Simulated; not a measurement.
# B₂H (quartet): correlated methods under varied settings at distance B1–H3 = 1.588 Å, part 2 of 2

Gaussian basis; the settings change from run to run.

## Step 8: CCSD on ROHF/def2-SVP

The input, in.yaml:

```yaml
crystal:
  periodic: [false, false, false]
  atoms:
    - {symbol: B, position_ang: [0.000000, 0.000000, -0.022524]}
    - {symbol: B, position_ang: [0.000000, 0.000000, -1.542951]}
    - {symbol: H, position_ang: [0.000000, 0.000000, 1.565476]}
basis:
  gaussian: {orbitals: def2-SVP}
magnetization: {spin_polarized: false, initial_magnetization: 3}
correlation: {method: ccsd, electrons: outside_noble_gas}
accuracy: high
scf: {lower_state_search: off}
output: {forces: true}
```

Run with:

```
$ dft run in.yaml --threads 1 --pin off --events-out ev --progress --plain --max-ram 2393MiB
```

The program printed:

```text
Functional definition: HF
  name "HF"
  cite "Fock, Z. Phys. 61, 126 (1930) doi:10.1007/BF01340294"
  parent pbe
  exchange = exact_x
  correlation = 0
these checks for a lower state are left out or cut short: starts, cluster_reference, orbital_swaps, neighbouring_geometries, increment
657 factors; integrals over basis functions are off by at most 3.3e-9 eV
mean field evaluation 1: about -1350.7206 eV, gradient 9.4e0 eV
mean field evaluation 2: about -1350.7238 eV, gradient 9.4e0 eV
mean field evaluation 4: about -1352.4383 eV, gradient 1.7e0 eV
mean field evaluation 8: about -1352.4786 eV, gradient 1.4e-1 eV
mean field -1352.47887089 eV, -49.7026817621 hartree, gradient 2.5e-8 eV, S^2 3.750000; 0 other end points of the search recorded, 0 dependent functions left out
2 core orbitals not correlated: weight in the atoms' cores, before any rotation towards them, 1.000 or more for the frozen orbitals, at most 0.000 for the correlated occupied ones
reference -1352.47887089 eV, -49.7026817621 hartree; 5, 2 occupied and 26, 29 virtual orbitals, 657 factors
second order -2.86441921 eV of doubles, -0.02266494 eV of singles
cycle   1  -3.37436695 eV  change   -4.9e-1 eV  update   6.3e-2
cycle   2  -3.59121048 eV  change   -2.2e-1 eV  update   2.9e-2
cycle   3  -3.61704278 eV  change   -2.6e-2 eV  update   1.1e-2
cycle   4  -3.61956221 eV  change   -2.5e-3 eV  update   4.3e-3
cycle   5  -3.62047598 eV  change   -9.1e-4 eV  update   1.9e-3
cycle   6  -3.62051682 eV  change   -4.1e-5 eV  update   5.8e-4
cycle   7  -3.62060471 eV  change   -8.8e-5 eV  update   2.2e-4
cycle   8  -3.62062324 eV  change   -1.9e-5 eV  update   9.2e-5
cycle   9  -3.62061104 eV  change    1.2e-5 eV  update   3.6e-5
cycle  10  -3.62061854 eV  change   -7.5e-6 eV  update   1.5e-5
cycle  11  -3.62061989 eV  change   -1.4e-6 eV  update   6.5e-6
cycle  12  -3.62061993 eV  change   -3.7e-8 eV  update   2.8e-6
cycle  13  -3.62061810 eV  change    1.8e-6 eV  update   1.2e-6
cycle  14  -3.62061785 eV  change    2.5e-7 eV  update   4.5e-7
cycle  15  -3.62061794 eV  change   -8.9e-8 eV  update   1.8e-7
cycle  16  -3.62061806 eV  change   -1.2e-7 eV  update   8.3e-8
cycle  17  -3.62061812 eV  change   -5.8e-8 eV  update   4.0e-8
cycle  18  -3.62061813 eV  change   -9.5e-9 eV  update   2.4e-8
cycle  19  -3.62061780 eV  change    3.3e-7 eV  update   9.6e-8
cycle  20  -3.62061772 eV  change    7.6e-8 eV  update   3.5e-8
cycle  21  -3.62061770 eV  change    2.2e-8 eV  update   1.1e-8
cycle  22  -3.62061769 eV  change    5.2e-9 eV  update   4.4e-9
cycle  23  -3.62061769 eV  change    2.7e-9 eV  update   1.9e-9
cycle  24  -3.62061769 eV  change   4.0e-10 eV  update  6.8e-10
the calculation of the forces begins
mean field evaluation 16: about -1352.4754 eV, gradient 2.5e-2 eV
Total energy: -1356.09948858 eV, -49.8357370081 hartree
Atom 0 at     0.000000     0.000000    -0.022524 Å, force     0.000000     0.000000     4.977213 eV/Å
Atom 1 at     0.000000     0.000000    -1.542951 Å, force     0.000000     0.000000    -0.741921 eV/Å
Atom 2 at     0.000000     0.000000     1.565476 Å, force    -0.000000    -0.000000    -4.235292 eV/Å
Dipole moment:     0.000000    -0.000000     0.080677 e Å
Checks for a lower state left out: starts, cluster_reference, orbital_swaps, neighbouring_geometries, increment
```

It took 3.2 s on 1 thread of Intel Xeon at 2.50GHz, shared host.

From the report: correlation -3.6206 eV; T1 0.026; largest double amplitude 0.08.

## Step 9: CCSD(T)/6-31G

The input, in.yaml:

```yaml
crystal:
  periodic: [false, false, false]
  atoms:
    - {symbol: B, position_ang: [0.000000, 0.000000, -0.022524]}
    - {symbol: B, position_ang: [0.000000, 0.000000, -1.542951]}
    - {symbol: H, position_ang: [0.000000, 0.000000, 1.565476]}
basis:
  gaussian: {orbitals: 6-31G}
magnetization: {spin_polarized: true, initial_magnetization: 3}
hamiltonian: {xc: {name: B3LYP}}
correlation: {method: ccsd_t, electrons: outside_noble_gas}
accuracy: high
```

Same command.

The program printed:

```text
Functional definition: B3LYP
  name "B3LYP"
  cite "Stephens, Devlin, Chabalowski & Frisch, J. Phys. Chem. 98, 11623 (1994) doi:10.1021/j100096a001"
  cite "Becke, Phys. Rev. A 38, 3098 (1988) doi:10.1103/PhysRevA.38.3098"
  cite "Lee, Yang & Parr, Phys. Rev. B 37, 785 (1988) doi:10.1103/PhysRevB.37.785"
  cite "Vosko, Wilk & Nusair, Can. J. Phys. 58, 1200 (1980) doi:10.1139/p80-159"
  parameter a0 = 0.2
  parameter ax = 0.72
  parameter ac = 0.81
  exchange = (1 - a0 - ax)*slater_x + ax*b88_x + a0*exact_x
  correlation = (1 - ac)*vwn_rpa_c + ac*lyp_c
457 factors; integrals over basis functions are off by at most 3.4e-9 eV
mean field evaluation 1: about -1361.3474 eV, gradient 6.2e0 eV
mean field evaluation 2: about -1361.3479 eV, gradient 6.2e0 eV
mean field evaluation 4: about -1361.7258 eV, gradient 1.7e0 eV
mean field evaluation 8: about -1361.7541 eV, gradient 5.6e-2 eV
mean field evaluation 16: about -1361.7542 eV, gradient 1.3e-7 eV
mean field -1361.75422844 eV, -50.0435448650 hartree, gradient 3.4e-8 eV, S^2 3.754639; 0 other end points of the search recorded, 0 dependent functions left out
2 core orbitals not correlated: weight in the atoms' cores, before any rotation towards them, 1.000 or more for the frozen orbitals, at most 0.000 for the correlated occupied ones
reference -1352.98632650 eV, -49.7213304118 hartree; 5, 2 occupied and 13, 16 virtual orbitals, 457 factors
second order -2.04198399 eV of doubles, -0.13115567 eV of singles
cycle   1  -2.53286085 eV  change   -3.6e-1 eV  update   5.8e-2
cycle   2  -2.71557171 eV  change   -1.8e-1 eV  update   2.6e-2
cycle   3  -2.73883778 eV  change   -2.3e-2 eV  update   8.1e-3
cycle   4  -2.74350238 eV  change   -4.7e-3 eV  update   3.7e-3
cycle   5  -2.74499241 eV  change   -1.5e-3 eV  update   1.9e-3
cycle   6  -2.74504535 eV  change   -5.3e-5 eV  update   5.9e-4
cycle   7  -2.74518170 eV  change   -1.4e-4 eV  update   2.1e-4
cycle   8  -2.74520445 eV  change   -2.3e-5 eV  update   8.5e-5
cycle   9  -2.74518563 eV  change    1.9e-5 eV  update   3.2e-5
cycle  10  -2.74518883 eV  change   -3.2e-6 eV  update   1.4e-5
cycle  11  -2.74518839 eV  change    4.5e-7 eV  update   6.9e-6
cycle  12  -2.74518938 eV  change   -9.9e-7 eV  update   3.1e-6
cycle  13  -2.74518845 eV  change    9.3e-7 eV  update   1.3e-6
cycle  14  -2.74518881 eV  change   -3.7e-7 eV  update   4.8e-7
cycle  15  -2.74518899 eV  change   -1.8e-7 eV  update   1.8e-7
cycle  16  -2.74518906 eV  change   -7.4e-8 eV  update   7.7e-8
cycle  17  -2.74518906 eV  change    6.5e-9 eV  update   3.5e-8
cycle  18  -2.74518904 eV  change    1.5e-8 eV  update   2.2e-8
cycle  19  -2.74518894 eV  change    1.1e-7 eV  update   8.5e-8
cycle  20  -2.74518891 eV  change    2.2e-8 eV  update   3.4e-8
cycle  21  -2.74518891 eV  change    4.6e-9 eV  update   8.9e-9
cycle  22  -2.74518891 eV  change    1.2e-9 eV  update   3.1e-9
cycle  23  -2.74518891 eV  change   -1.0e-9 eV  update   1.3e-9
cycle  24  -2.74518891 eV  change   -1.1e-9 eV  update  5.4e-10
cycle  25  -2.74518891 eV  change  -3.2e-10 eV  update  2.4e-10
perturbative correction -0.07571683 eV, -0.0027825421 hartree
Total energy: -1355.80723224 eV, -49.8249967855 hartree
```

It took 2.6 s on 1 thread of Intel Xeon at 2.50GHz, shared host.

From the report: ⟨S²⟩ of the determinant 3.755 (pure quartet: 3.75); correlation -2.8209 eV; T1 0.015; largest double amplitude 0.10. The orbitals are Kohn-Sham ones, so correlation energy and T1 don't compare with those on Hartree-Fock orbitals.

## Step 10: BCCD(T) on UHF/6-31G

in.yaml: that of step 9 with these lines changed.

```diff
@@ -9,4 +9,3 @@
 magnetization: {spin_polarized: true, initial_magnetization: 3}
-hamiltonian: {xc: {name: B3LYP}}
-correlation: {method: ccsd_t, electrons: outside_noble_gas}
-accuracy: high
+correlation: {method: bccd_t, electrons: all}
+scf: {omitted_lower_state_checks: [cluster_reference]}
```

The command is unchanged.

The program printed:

```text
Functional definition: HF
  name "HF"
  cite "Fock, Z. Phys. 61, 126 (1930) doi:10.1007/BF01340294"
  parent pbe
  exchange = exact_x
  correlation = 0
these checks for a lower state are left out or cut short: cluster_reference
284 factors; integrals over basis functions are off by at most 2.7e-4 eV
mean field evaluation 1: about -1351.4338 eV, gradient 8.0e0 eV
mean field evaluation 2: about -1351.4423 eV, gradient 8.0e0 eV
mean field evaluation 4: about -1353.1084 eV, gradient 1.6e0 eV
mean field evaluation 8: about -1353.2211 eV, gradient 2.1e-1 eV
mean field -1353.22466631 eV, -49.7300892383 hartree, gradient 2.5e-6 eV, S^2 3.782355; 0 other end points of the search recorded, 0 dependent functions left out
reference -1353.22466631 eV, -49.7300892383 hartree; 7, 4 occupied and 13, 16 virtual orbitals, 284 factors
second order -1.92940860 eV of doubles, -0.00000000 eV of singles
cycle   1  -2.34103774 eV  change   -4.1e-1 eV  update   6.3e-2
cycle   2  -2.56320647 eV  change   -2.2e-1 eV  update   3.3e-2
cycle   3  -2.59781975 eV  change   -3.5e-2 eV  update   1.4e-2
cycle   4  -2.60210044 eV  change   -4.3e-3 eV  update   6.8e-3
cycle   5  -2.60262871 eV  change   -5.3e-4 eV  update   2.9e-3
cycle   6  -2.60177520 eV  change    8.5e-4 eV  update   7.7e-4
cycle   7  -2.60238751 eV  change   -6.1e-4 eV  update   3.1e-4
cycle   8  -2.60224135 eV  change    1.5e-4 eV  update   1.1e-4
cycle   9  -2.60220995 eV  change    3.1e-5 eV  update   4.4e-5
cycle  10  -2.60223508 eV  change   -2.5e-5 eV  update   1.5e-5
cycle  11  -2.60223562 eV  change   -5.4e-7 eV  update   6.4e-6
perturbative correction -0.07417665 eV, -0.0027259417 hartree
Total energy: -1355.90107858 eV, -49.8284455750 hartree
Checks for a lower state left out: cluster_reference
```

Run time: 0.73 s. Hardware: 1 thread of Intel Xeon at 2.50GHz, shared host.

From the report: ⟨S²⟩ of the determinant 3.782 (pure quartet: 3.75); correlation -2.6764 eV; largest double amplitude 0.10.

## Step 11: The runs in one table

Where basis and cores are those of an earlier FCI/6-31G run (-1355.8708 eV), and the state is the same kind, the miss against it is given.

```
                                      level         correlated  functions  energy (eV)  from FCI (meV)    time
                   BCCD(T) on UHF/6-31++G**  outside noble gas         44   -1357.3675                   1.5 s
CASSCF(3,10)/6-31G (mean of several states)                            20   -1351.3827                   3.1 s
                     CASSCF(7,7)/def2-mTZVP                            41   -1354.9180                   5.5 s
                          NEVPT2(3,6)/6-31G  outside noble gas         20   -1355.1287           742.1  0.48 s
                     CASSCF(5,5)/def2-mTZVP                            41   -1354.5435                   1.7 s
                    CCSDT on UHF/def2-mTZVP            valence         41   -1357.5145                   5.5 s
                      CCSD on ROHF/def2-SVP  outside noble gas         33   -1356.0995                   3.2 s
          CCSD(T)/6-31G (on B3LYP orbitals)  outside noble gas         20   -1355.8072            63.6   2.6 s
                       BCCD(T) on UHF/6-31G                all         20   -1355.9011                  0.73 s
```

## Step 12: What came out

The summary covers parts 1 to 2.

```
quantity                          value
    runs                              9
quickest      NEVPT2(3,6)/6-31G, 0.48 s
 slowest  CASSCF(7,7)/def2-mTZVP, 5.5 s
```

**Reading.** Total energies in different bases, with other cores or another treatment of relativity can't be set against each other. CASSCF(7,7)/def2-mTZVP took 12 times as long as NEVPT2(3,6)/6-31G; the jobs differ in more than the method. Among the correlated runs with a miss given, it spans +64 to +742 meV. Cores frozen from Kohn-Sham orbitals shift the total energy.
